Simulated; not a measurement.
**CHAlO+ (quartet): correlated methods under varied settings**

What do other methods and options give for CHAlO+ (quartet) at this geometry, and how long do they take?

Computed with an electronic-structure code, Gaussian basis. Level: the settings change from run to run.

22 further runs of the same task are left out: 4 that didn't finish, 18 set aside as unsound or not needed.

### 1 What is computed

The geometry is a PBE0/def2-TZVP stationary point (not a proven minimum) of the parent state, kept for this charge and spin.

4 atoms, charge 1, spin multiplicity 4.

Atoms are counted from 1 here; the program's logs count them from 0.

Bond lengths: Al1–C2 1.926 Å, Al1–H4 1.582 Å, C2–O3 1.150 Å. Angles: C2–Al1–H4 114.0°, Al1–C2–O3 172.0°.

Geometry (Å):

```xyz
4
charge 1, multiplicity 4
Al    0.0000   -0.1061    1.2725
C     0.0000    0.0837   -0.6437
O     0.0000    0.0363   -1.7922
H     0.0000    1.2690    2.0556
```

### 2 CASSCF(7,6)/6-31G

in.yaml reads:

```yaml
crystal:
  periodic: [false, false, false]
  atoms:
    - {symbol: Al, position_ang: [0.000000, -0.106146, 1.272497]}
    - {symbol: C, position_ang: [0.000000, 0.083663, -0.643702]}
    - {symbol: O, position_ang: [0.000000, 0.036255, -1.792225]}
    - {symbol: H, position_ang: [0.000000, 1.269000, 2.055591]}
basis:
  gaussian: {orbitals: 6-31G, fitting: {mean_field: def2-universal-jkfit}}
total_charge: 1
magnetization: {spin_polarized: false, initial_magnetization: 3}
correlation: {active_space: {window: {electrons: 7, orbitals: 6}}}
```

Command:

```
dft run in.yaml --threads 1 --pin off --events-out ev --progress --plain --max-ram 2393MiB
```

The log of the run:

```text
Functional definition: HF
  name "HF"
  cite "Fock, Z. Phys. 61, 126 (1930) doi:10.1007/BF01340294"
  parent pbe
  exchange = exact_x
  correlation = 0
298 factors; integrals over basis functions are off by at most 9.7e-2 eV
mean field evaluation 1: about -9634.1340 eV, gradient 5.8e1 eV
mean field evaluation 2: about -9574.3938 eV, gradient 1.3e2 eV
mean field evaluation 4: about -9650.0767 eV, gradient 9.3e0 eV
mean field evaluation 8: about -9650.9451 eV, gradient 1.4e0 eV
mean field evaluation 16: about -9650.0180 eV, gradient 1.3e-1 eV
mean field evaluation 32: about -9649.4320 eV, gradient 3.7e-2 eV
mean field evaluation 64: about -9649.2464 eV, gradient 1.1e-4 eV
mean field evaluation 96: about -9647.7697 eV, gradient 8.0e0 eV
mean field -9650.95884172 eV, -354.6661957783 hartree, gradient 2.4e-6 eV, S^2 3.750000; 9 other end points of the search recorded, 0 dependent functions left out
reference -9650.95884172 eV, -354.6661957783 hartree; 15, 12 occupied and 18, 21 virtual orbitals, 298 factors
state -9652.11901841 eV, -354.7088314852 hartree
Total energy: -9652.11901841 eV, -354.7088314852 hartree
```

Wall time 2.1 s (1 thread of Arm Neoverse V1, shared host).

From the report: 90 determinants; active occupations 1.99, 1.92, 1.01, 1.00, 1.00, 0.08.

### 3 CCSDT on ROHF/STO-3G

Edit in.yaml of step 2 so:

```diff
@@ -8,5 +8,6 @@
 basis:
-  gaussian: {orbitals: 6-31G, fitting: {mean_field: def2-universal-jkfit}}
+  gaussian: {orbitals: STO-3G}
 total_charge: 1
 magnetization: {spin_polarized: false, initial_magnetization: 3}
-correlation: {active_space: {window: {electrons: 7, orbitals: 6}}}
+correlation: {method: ccsdt, electrons: outside_noble_gas}
+scf: {omitted_lower_state_checks: [cluster_reference]}
```

Same command.

The log of the run:

```text
Functional definition: HF
  name "HF"
  cite "Fock, Z. Phys. 61, 126 (1930) doi:10.1007/BF01340294"
  parent pbe
  exchange = exact_x
  correlation = 0
these checks for a lower state are left out or cut short: cluster_reference
338 factors; integrals over basis functions are off by at most 4.4e-8 eV
mean field evaluation 1: about -9519.9627 eV, gradient 3.7e1 eV
mean field evaluation 2: about -9520.0457 eV, gradient 3.7e1 eV
mean field evaluation 4: about -9527.3677 eV, gradient 2.7e1 eV
mean field evaluation 8: about -9534.2106 eV, gradient 5.1e0 eV
mean field evaluation 16: about -9534.9799 eV, gradient 8.1e-4 eV
mean field evaluation 32: about -9531.7338 eV, gradient 1.2e1 eV
mean field evaluation 64: about -9534.9951 eV, gradient 7.4e-3 eV
mean field evaluation 96: about -9534.9785 eV, gradient 7.2e-6 eV
mean field evaluation 128: about -9535.0335 eV, gradient 1.5e0 eV
mean field evaluation 160: about -9533.4906 eV, gradient 7.0e0 eV
mean field evaluation 192: about -9535.0534 eV, gradient 3.9e0 eV
mean field evaluation 224: about -9534.4408 eV, gradient 2.0e-2 eV
mean field -9535.16741417 eV, -350.4109393020 hartree, gradient 2.4e-6 eV, S^2 3.750000; 18 other end points of the search recorded, 0 dependent functions left out
7 core orbitals not correlated: weight in the atoms' cores, before any rotation towards them, 0.999 or more for the frozen orbitals, at most 0.000 for the correlated occupied ones
reference -9535.16741417 eV, -350.4109393020 hartree; 8, 5 occupied and 5, 8 virtual orbitals, 338 factors
second order -1.94065416 eV of doubles, -0.06536370 eV of singles
cycle   1  -2.44011648 eV  change   -4.3e-1 eV  update   8.0e-2
cycle   2  -2.77066001 eV  change   -3.3e-1 eV  update   4.3e-2
cycle   3  -2.90394650 eV  change   -1.3e-1 eV  update   2.9e-2
cycle   4  -2.96636742 eV  change   -6.2e-2 eV  update   2.2e-2
cycle   5  -3.00474885 eV  change   -3.8e-2 eV  update   1.8e-2
cycle   6  -3.05736330 eV  change   -5.3e-2 eV  update   1.6e-2
cycle   7  -3.09956206 eV  change   -4.2e-2 eV  update   1.4e-2
cycle   8  -3.16757493 eV  change   -6.8e-2 eV  update   1.2e-2
cycle   9  -3.23147004 eV  change   -6.4e-2 eV  update   8.9e-3
cycle  10  -3.24714809 eV  change   -1.6e-2 eV  update   5.8e-3
cycle  11  -3.25875810 eV  change   -1.2e-2 eV  update   4.4e-3
cycle  12  -3.26275464 eV  change   -4.0e-3 eV  update   3.7e-3
cycle  13  -3.26675461 eV  change   -4.0e-3 eV  update   3.5e-3
cycle  14  -3.26905631 eV  change   -2.3e-3 eV  update   3.4e-3
cycle  15  -3.27343872 eV  change   -4.4e-3 eV  update   3.3e-3
cycle  16  -3.27910825 eV  change   -5.7e-3 eV  update   3.1e-3
cycle  17  -3.28585477 eV  change   -6.7e-3 eV  update   2.8e-3
cycle  18  -3.29255324 eV  change   -6.7e-3 eV  update   2.3e-3
cycle  19  -3.29865305 eV  change   -6.1e-3 eV  update   1.7e-3
cycle  20  -3.30208545 eV  change   -3.4e-3 eV  update   1.2e-3
cycle  21  -3.30371385 eV  change   -1.6e-3 eV  update   7.3e-4
cycle  22  -3.30429891 eV  change   -5.9e-4 eV  update   5.2e-4
cycle  23  -3.30496036 eV  change   -6.6e-4 eV  update   4.0e-4
cycle  24  -3.30587671 eV  change   -9.2e-4 eV  update   2.8e-4
cycle  25  -3.30642693 eV  change   -5.5e-4 eV  update   1.9e-4
cycle  26  -3.30668378 eV  change   -2.6e-4 eV  update   1.3e-4
cycle  27  -3.30681283 eV  change   -1.3e-4 eV  update   9.1e-5
cycle  28  -3.30688181 eV  change   -6.9e-5 eV  update   6.7e-5
cycle  29  -3.30693900 eV  change   -5.7e-5 eV  update   5.0e-5
cycle  30  -3.30697103 eV  change   -3.2e-5 eV  update   3.7e-5
cycle  31  -3.30699948 eV  change   -2.8e-5 eV  update   3.0e-5
cycle  32  -3.30703646 eV  change   -3.7e-5 eV  update   2.7e-5
cycle  33  -3.30707522 eV  change   -3.9e-5 eV  update   2.4e-5
cycle  34  -3.30710824 eV  change   -3.3e-5 eV  update   2.1e-5
cycle  35  -3.30715625 eV  change   -4.8e-5 eV  update   1.9e-5
cycle  36  -3.30720106 eV  change   -4.5e-5 eV  update   1.7e-5
cycle  37  -3.30724273 eV  change   -4.2e-5 eV  update   1.5e-5
cycle  38  -3.30727791 eV  change   -3.5e-5 eV  update   1.2e-5
cycle  39  -3.30730196 eV  change   -2.4e-5 eV  update   9.4e-6
cycle  40  -3.30731944 eV  change   -1.7e-5 eV  update   7.1e-6
cycle  41  -3.30732586 eV  change   -6.4e-6 eV  update   5.6e-6
cycle  42  -3.30732858 eV  change   -2.7e-6 eV  update   4.2e-6
cycle  43  -3.30732823 eV  change    3.4e-7 eV  update   3.1e-6
cycle  44  -3.30732733 eV  change    9.0e-7 eV  update   2.3e-6
cycle  45  -3.30732816 eV  change   -8.3e-7 eV  update   1.8e-6
cycle  46  -3.30732830 eV  change   -1.4e-7 eV  update   1.4e-6
cycle  47  -3.30732884 eV  change   -5.4e-7 eV  update   1.2e-6
cycle  48  -3.30732891 eV  change   -7.5e-8 eV  update   9.6e-7
cycle  49  -3.30732896 eV  change   -4.2e-8 eV  update   8.9e-7
cycle  50  -3.30732959 eV  change   -6.4e-7 eV  update   6.4e-7
cycle  51  -3.30733013 eV  change   -5.4e-7 eV  update   5.4e-7
cycle  52  -3.30733138 eV  change   -1.2e-6 eV  update   4.4e-7
cycle  53  -3.30733184 eV  change   -4.6e-7 eV  update   2.7e-7
WARN: these amplitudes may be one of several solutions (largest doubles amplitude 0.57, level shift 0.00 eV)
Total energy: -9538.47474601 eV, -350.5324815053 hartree
Checks for a lower state left out: cluster_reference
```

It took 2.3 s on 1 thread of Arm Neoverse V1, shared host.

From the report: correlation -3.3073 eV; T1 0.024; largest double amplitude 0.57. The report flags that the cluster equations may have other roots.

### 4 NEVPT2(3,5)/6-31G

Edit in.yaml of step 3 so:

```diff
@@ -8,6 +8,7 @@
 basis:
-  gaussian: {orbitals: STO-3G}
+  gaussian: {orbitals: 6-31G}
 total_charge: 1
 magnetization: {spin_polarized: false, initial_magnetization: 3}
-correlation: {method: ccsdt, electrons: outside_noble_gas}
-scf: {omitted_lower_state_checks: [cluster_reference]}
+correlation: {method: sc_nevpt2, electrons: outside_noble_gas, active_space: {window: {electrons: 3, orbitals: 5}}}
+accuracy: high
+scf: {lower_state_search: light}
```

Launched as before.

The log of the run:

```text
Functional definition: HF
  name "HF"
  cite "Fock, Z. Phys. 61, 126 (1930) doi:10.1007/BF01340294"
  parent pbe
  exchange = exact_x
  correlation = 0
699 factors; integrals over basis functions are off by at most 3.4e-9 eV
mean field evaluation 1: about -9634.1402 eV, gradient 5.8e1 eV
mean field evaluation 2: about -9634.1717 eV, gradient 5.8e1 eV
mean field evaluation 4: about -9648.8688 eV, gradient 1.9e1 eV
mean field evaluation 8: about -9650.9151 eV, gradient 1.6e0 eV
mean field evaluation 16: about -9650.9605 eV, gradient 1.2e-5 eV
mean field evaluation 32: about -9650.0203 eV, gradient 2.4e-8 eV
mean field evaluation 64: about -9648.0440 eV, gradient 5.6e0 eV
mean field evaluation 96: about -9649.3321 eV, gradient 3.2e0 eV
mean field evaluation 128: about -9645.4191 eV, gradient 1.3e0 eV
mean field evaluation 160: about -9650.0201 eV, gradient 1.2e-1 eV
mean field -9650.96053632 eV, -354.6662580538 hartree, gradient 2.7e-8 eV, S^2 3.750000; 9 other end points of the search recorded, 0 dependent functions left out
reference -9650.96053632 eV, -354.6662580538 hartree; 15, 12 occupied and 18, 21 virtual orbitals, 699 factors
state -9651.03759652 eV, -354.6690899640 hartree
state -9651.03759652 eV, -354.6690899640 hartree; corrected -9657.30991797 eV, -354.8995935256 hartree
state -9650.14352485 eV, -354.6362334361 hartree
state -9650.14352485 eV, -354.6362334361 hartree; corrected -9654.35426061 eV, -354.7909751210 hartree
state -9651.03759652 eV, -354.6690899640 hartree; corrected -9657.30991797 eV, -354.8995935256 hartree
Total energy: -9657.30991797 eV, -354.8995935256 hartree
```

Wall time 4.9 s (1 thread of Arm Neoverse V1, shared host).

From the report: 6 determinants; active occupations 1.00, 0.99, 0.99, 0.01, 0.01.

### 5 BCCD on UHF/cc-pVDZ

in.yaml reads:

```yaml
crystal:
  periodic: [false, false, false]
  atoms:
    - {symbol: Al, position_ang: [0.000000, -0.106146, 1.272497]}
    - {symbol: C, position_ang: [0.000000, 0.083663, -0.643702]}
    - {symbol: O, position_ang: [0.000000, 0.036255, -1.792225]}
    - {symbol: H, position_ang: [0.000000, 1.269000, 2.055591]}
basis:
  gaussian: {orbitals: cc-pVDZ}
total_charge: 1
magnetization: {spin_polarized: true, initial_magnetization: 3}
correlation: {method: bccd, electrons: outside_noble_gas, diis_vectors: 4}
accuracy: high
```

Same command.

The log of the run:

```text
Functional definition: HF
  name "HF"
  cite "Fock, Z. Phys. 61, 126 (1930) doi:10.1007/BF01340294"
  parent pbe
  exchange = exact_x
  correlation = 0
1037 factors; integrals over basis functions are off by at most 3.6e-9 eV
mean field evaluation 1: about -9635.9966 eV, gradient 4.7e1 eV
mean field evaluation 2: about -9636.0033 eV, gradient 4.7e1 eV
mean field evaluation 4: about -9649.8788 eV, gradient 1.5e1 eV
mean field evaluation 8: about -9653.8913 eV, gradient 1.2e0 eV
mean field evaluation 16: about -9653.9899 eV, gradient 6.6e-5 eV
mean field evaluation 32: about -9644.2548 eV, gradient 2.5e1 eV
mean field evaluation 64: about -9652.4514 eV, gradient 2.2e-6 eV
mean field evaluation 96: about -9652.2480 eV, gradient 3.4e0 eV
mean field evaluation 128: about -9652.0391 eV, gradient 5.1e0 eV
mean field evaluation 160: about -9653.6793 eV, gradient 4.8e0 eV
mean field evaluation 192: about -9652.3599 eV, gradient 6.1e-1 eV
mean field evaluation 224: about -9652.1714 eV, gradient 1.7e-3 eV
mean field evaluation 256: about -9652.5694 eV, gradient 1.5e-1 eV
mean field evaluation 288: about -9648.0653 eV, gradient 2.7e-3 eV
mean field evaluation 320: about -9651.2966 eV, gradient 1.6e-2 eV
mean field evaluation 352: about -9652.9433 eV, gradient 9.1e-3 eV
mean field evaluation 384: about -9652.4514 eV, gradient 3.4e-4 eV
mean field evaluation 416: about -9648.5960 eV, gradient 2.3e-1 eV
mean field evaluation 448: about -9647.6396 eV, gradient 1.0e-3 eV
mean field evaluation 480: about -9647.2068 eV, gradient 6.7e0 eV
mean field evaluation 512: about -9646.5255 eV, gradient 8.6e-4 eV
mean field evaluation 544: about -9646.6525 eV, gradient 8.0e-3 eV
mean field evaluation 576: about -9645.8736 eV, gradient 1.4e-2 eV
mean field evaluation 608: about -9646.1123 eV, gradient 4.7e0 eV
mean field evaluation 640: about -9647.8592 eV, gradient 1.7e-2 eV
mean field evaluation 672: about -9652.4445 eV, gradient 4.9e-2 eV
mean field evaluation 704: about -9652.9433 eV, gradient 1.7e-2 eV
mean field evaluation 736: about -9652.5708 eV, gradient 1.2e-1 eV
mean field evaluation 768: about -9651.2808 eV, gradient 7.9e-1 eV
mean field evaluation 800: about -9649.6105 eV, gradient 4.7e-1 eV
mean field evaluation 832: about -9653.9899 eV, gradient 8.4e-3 eV
mean field evaluation 864: about -9652.3830 eV, gradient 5.8e-1 eV
mean field evaluation 896: about -9652.9430 eV, gradient 1.0e-1 eV
mean field evaluation 928: about -9651.2966 eV, gradient 4.7e-4 eV
mean field evaluation 960: about -9650.7739 eV, gradient 5.9e0 eV
mean field evaluation 992: about -9651.2966 eV, gradient 8.7e-4 eV
mean field -9653.98992122 eV, -354.7775858953 hartree, gradient 2.6e-8 eV, S^2 3.765160; 11 other end points of the search recorded, 0 dependent functions left out
determinant -9653.98992122 eV, -354.7775858953 hartree, with singles and doubles -9662.94991110 eV, -355.1068594501 hartree
determinant -9652.94334906 eV, -354.7391250781 hartree, with singles and doubles -9660.84882079 eV, -355.0296458056 hartree
determinant -9652.57405500 eV, -354.7255537717 hartree, with singles and doubles -9661.37954990 eV, -355.0491497404 hartree
determinant -9652.45137559 eV, -354.7210453863 hartree, with singles and doubles -9660.56667460 eV, -355.0192771243 hartree
determinant -9652.17143853 eV, -354.7107578892 hartree, with singles and doubles -9659.90592265 eV, -354.9949949381 hartree
determinant -9651.29656046 eV, -354.6786067133 hartree, with singles and doubles -9658.97902549 eV, -354.9609320957 hartree
7 core orbitals not correlated: weight in the atoms' cores, before any rotation towards them, 1.000 or more for the frozen orbitals, at most 0.000 for the correlated occupied ones
reference -9653.98992122 eV, -354.7775858953 hartree; 8, 5 occupied and 36, 39 virtual orbitals, 1037 factors
second order -8.71552214 eV of doubles, -0.00000000 eV of singles
cycle   1  -8.91062091 eV  change    4.9e-2 eV  update   2.3e-2
cycle   2  -8.91552018 eV  change   -4.9e-3 eV  update   1.1e-2
cycle   3  -8.92403663 eV  change   -8.5e-3 eV  update   4.7e-3
cycle   4  -8.91737893 eV  change    6.7e-3 eV  update   2.7e-3
cycle   5  -8.91946543 eV  change   -2.1e-3 eV  update   1.5e-3
cycle   6  -8.91987969 eV  change   -4.1e-4 eV  update   5.9e-4
cycle   7  -8.91965170 eV  change    2.3e-4 eV  update   2.6e-4
cycle   8  -8.92000769 eV  change   -3.6e-4 eV  update   1.7e-4
cycle   9  -8.91995478 eV  change    5.3e-5 eV  update   1.0e-4
cycle  10  -8.91997350 eV  change   -1.9e-5 eV  update   6.3e-5
cycle  11  -8.91999115 eV  change   -1.8e-5 eV  update   2.9e-5
cycle  12  -8.91997335 eV  change    1.8e-5 eV  update   1.7e-5
cycle  13  -8.91998027 eV  change   -6.9e-6 eV  update   1.1e-5
cycle  14  -8.91997755 eV  change    2.7e-6 eV  update   6.2e-6
cycle  15  -8.91997860 eV  change   -1.0e-6 eV  update   4.0e-6
cycle  16  -8.91998107 eV  change   -2.5e-6 eV  update   2.1e-6
cycle  17  -8.91998194 eV  change   -8.7e-7 eV  update   1.3e-6
cycle  18  -8.91998213 eV  change   -1.9e-7 eV  update   6.5e-7
cycle  19  -8.91998230 eV  change   -1.7e-7 eV  update   2.9e-7
cycle  20  -8.91998212 eV  change    1.8e-7 eV  update   1.7e-7
cycle  21  -8.91998215 eV  change   -3.1e-8 eV  update   9.5e-8
cycle  22  -8.91998208 eV  change    7.3e-8 eV  update   6.3e-8
cycle  23  -8.91998213 eV  change   -4.5e-8 eV  update   4.7e-8
cycle  24  -8.91998155 eV  change    5.7e-7 eV  update   1.2e-7
cycle  25  -8.91998167 eV  change   -1.2e-7 eV  update   5.5e-8
cycle  26  -8.91998162 eV  change    5.4e-8 eV  update   2.8e-8
cycle  27  -8.91998160 eV  change    1.6e-8 eV  update   1.7e-8
cycle  28  -8.91998161 eV  change   -1.3e-8 eV  update   9.7e-9
cycle  29  -8.91998161 eV  change  -3.7e-10 eV  update   4.6e-9
cycle  30  -8.91998162 eV  change   -2.0e-9 eV  update   2.1e-9
cycle  31  -8.91998162 eV  change  -4.5e-10 eV  update   1.1e-9
Total energy: -9662.90990283 eV, -355.1053891736 hartree
```

It took 19 s on 1 thread of Arm Neoverse V1, shared host.

From the report: ⟨S²⟩ of the determinant 3.765 (pure quartet: 3.75); correlation -8.9200 eV; largest double amplitude 0.06.

### 6 HF/cc-pVDZ

Edit in.yaml of step 5 so:

```diff
@@ -11,3 +11,4 @@
 magnetization: {spin_polarized: true, initial_magnetization: 3}
-correlation: {method: bccd, electrons: outside_noble_gas, diis_vectors: 4}
+hamiltonian: {xc: hf}
 accuracy: high
+output: {forces: true, orbitals: {seedname: orbitals}}
```

Launched as before.

The log of the run:

```text
Functional definition: HF
  name "HF"
  cite "Fock, Z. Phys. 61, 126 (1930) doi:10.1007/BF01340294"
  parent pbe
  exchange = exact_x
  correlation = 0
1037 factors; integrals over basis functions are off by at most 3.6e-9 eV
mean field evaluation 1: about -9635.9966 eV, gradient 4.7e1 eV
mean field evaluation 2: about -9636.0033 eV, gradient 4.7e1 eV
mean field evaluation 4: about -9649.8788 eV, gradient 1.5e1 eV
mean field evaluation 8: about -9653.8913 eV, gradient 1.2e0 eV
mean field evaluation 16: about -9653.9899 eV, gradient 6.6e-5 eV
mean field evaluation 32: about -9651.9077 eV, gradient 4.4e0 eV
mean field evaluation 64: about -9651.6349 eV, gradient 7.3e0 eV
mean field evaluation 96: about -9651.9325 eV, gradient 2.2e0 eV
mean field evaluation 128: about -9647.1771 eV, gradient 2.5e1 eV
mean field evaluation 160: about -9651.8272 eV, gradient 2.0e0 eV
mean field evaluation 192: about -9644.5713 eV, gradient 2.3e1 eV
mean field -9653.98992122 eV, -354.7775858953 hartree, gradient 2.6e-8 eV, S^2 3.765160; 0 other end points of the search recorded, 0 dependent functions left out
the calculation of the forces begins
reference -9653.98992122 eV, -354.7775858953 hartree; 15, 12 occupied and 36, 39 virtual orbitals, 1037 factors
Total energy: -9653.98992122 eV, -354.7775858953 hartree
Atom 0 at     0.000000    -0.106146     1.272497 Å, force    -0.000000    -4.436163    -0.561725 eV/Å
Atom 1 at     0.000000     0.083663    -0.643702 Å, force     0.000000     0.453158    -6.722382 eV/Å
Atom 2 at     0.000000     0.036255    -1.792225 Å, force    -0.000000     0.209077     5.917288 eV/Å
Atom 3 at     0.000000     1.269000     2.055591 Å, force    -0.000000     3.773928     1.366819 eV/Å
Dipole moment:     0.000000     0.429296     1.100000 e Å
```

It took 2.7 s on 1 thread of Arm Neoverse V1, shared host.

From the report: ⟨S²⟩ of the determinant 3.765 (pure quartet: 3.75).

### 7 MP2 on ROHF/6-31G*

in.yaml reads:

```yaml
crystal:
  periodic: [false, false, false]
  atoms:
    - {symbol: Al, position_ang: [0.000000, -0.106146, 1.272497]}
    - {symbol: C, position_ang: [0.000000, 0.083663, -0.643702]}
    - {symbol: O, position_ang: [0.000000, 0.036255, -1.792225]}
    - {symbol: H, position_ang: [0.000000, 1.269000, 2.055591]}
basis:
  gaussian: {orbitals: "6-31G*"}
total_charge: 1
magnetization: {spin_polarized: false, initial_magnetization: 3}
correlation: {method: mp2, electrons: valence}
output: {forces: true}
```

Launched as before.

The log of the run:

```text
Functional definition: HF
  name "HF"
  cite "Fock, Z. Phys. 61, 126 (1930) doi:10.1007/BF01340294"
  parent pbe
  exchange = exact_x
  correlation = 0
469 factors; integrals over basis functions are off by at most 6.0e-4 eV
mean field evaluation 1: about -9636.0017 eV, gradient 6.0e1 eV
mean field evaluation 2: about -9636.0626 eV, gradient 6.0e1 eV
mean field evaluation 4: about -9651.2667 eV, gradient 1.7e1 eV
mean field evaluation 8: about -9653.1979 eV, gradient 1.7e0 eV
mean field evaluation 16: about -9653.2399 eV, gradient 5.3e-4 eV
mean field evaluation 32: about -9652.1006 eV, gradient 2.6e-6 eV
mean field evaluation 64: about -9651.3051 eV, gradient 4.2e0 eV
mean field evaluation 96: about -9651.0738 eV, gradient 4.3e0 eV
mean field evaluation 128: about -9649.1547 eV, gradient 1.9e1 eV
mean field evaluation 160: about -9647.4520 eV, gradient 1.3e0 eV
mean field evaluation 192: about -9651.6903 eV, gradient 1.1e-2 eV
mean field -9653.23985030 eV, -354.7500212974 hartree, gradient 5.0e-6 eV, S^2 3.750000; 9 other end points of the search recorded, 0 dependent functions left out
mean field evaluation 224: about -9653.1581 eV, gradient 1.3e0 eV
mean field evaluation 256: about -9651.8359 eV, gradient 3.6e-4 eV
mean field evaluation 288: about -9652.3419 eV, gradient 7.6e-2 eV
mean field evaluation 320: about -9649.4338 eV, gradient 6.3e0 eV
mean field evaluation 352: about -9652.1942 eV, gradient 2.9e0 eV
7 core orbitals not correlated: weight in the atoms' cores, before any rotation towards them, 1.000 or more for the frozen orbitals, at most 0.000 for the correlated occupied ones
reference -9653.23985030 eV, -354.7500212974 hartree; 8, 5 occupied and 36, 39 virtual orbitals, 469 factors
second order -8.61977270 eV of doubles, -0.01477918 eV of singles
the calculation of the forces begins
Total energy: -9661.87440217 eV, -355.0673352262 hartree
Atom 0 at     0.000000    -0.106146     1.272497 Å, force    -0.000000    -4.349068    -1.067256 eV/Å
Atom 1 at     0.000000     0.083663    -0.643702 Å, force     0.000000     0.702216     0.283759 eV/Å
Atom 2 at     0.000000     0.036255    -1.792225 Å, force    -0.000000    -0.072320    -0.533148 eV/Å
Atom 3 at     0.000000     1.269000     2.055591 Å, force     0.000000     3.719172     1.316646 eV/Å
Dipole moment:    -0.000000     0.459387     0.921193 e Å
```

Run time: 4.5 s. Hardware: 1 thread of Arm Neoverse V1, shared host.

[end of part 1 of 2]
